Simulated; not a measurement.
According to PBE (plane waves, PAW), Os in the hcp (Mg type) structure (P6_3/mmc) relaxes to a = 2.754 Å, c = 4.347 Å. Os has 12 nearest neighbours from 2.69 Å (anticuboctahedral).

Electronic character: metallic (no gap).

Measured, for comparison: V (Å³/atom) 13.85 [static lattice; 0 K; as given in K. Lejaeghere, V. Van Speybroeck, G. Van Oost et al., Critical reviews in solid state and materials sciences (2013), arXiv:1204.2733] against 14.28. The calculation is for a static lattice.

Symmetry was held in the PBE relaxation. The run is not spin-polarised. Axis ratios of metals converge slowly with the k-mesh, so a and c are less sure than the volume. Scalar-relativistic: spin–orbit coupling is off unless named, which matters more the heavier the elements.

Potentials: the earlier of the program's two PAW sets.
